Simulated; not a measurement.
A calculation on fcc Ag returned lattice constant a 4.115 Å, cohesive energy 2.58 eV/atom.

For reference: lattice constant a 4.062 Å (measured, static lattice: zero-point anharmonic expansion removed, our sources range from 4.056 to 4.063; as tabulated in Mejia-Rodriguez and Trickey (2018), arXiv:1807.09216); cohesive energy 2.97 ± 0.008 eV/atom (measured, from 0 K enthalpies of formation; zero-point vibration energy (9/8 kB θD) added; as tabulated in Csonka et al. (2009), arXiv:0903.4037).

Task: Which level of theory produced these numbers?
(A) Hartree–Fock
(B) PBE-D3(BJ)
(C) LDA
(D) r²SCAN0

Result: D, r²SCAN0

The others give: LDA 4.001 Å, 3.64 eV/atom; PBE-D3(BJ) 4.073 Å, 3.11 eV/atom; Hartree–Fock 4.466 Å, 0.78 eV/atom.

Unless a cell is named, each level is at its own relaxed cell (Hartree–Fock 22.26, LDA 16.01, PBE-D3(BJ) 16.89, r²SCAN0 17.42 Å³/atom).

Caveats: Hartree–Fock's cell is over a tenth larger in volume than the measured one, which is the level's own overestimate: it lacks the correlation that helps bind the metal. The program's density-functional and Hartree–Fock values are scalar-relativistic unless marked +SOC, with PAW data made under PBE.
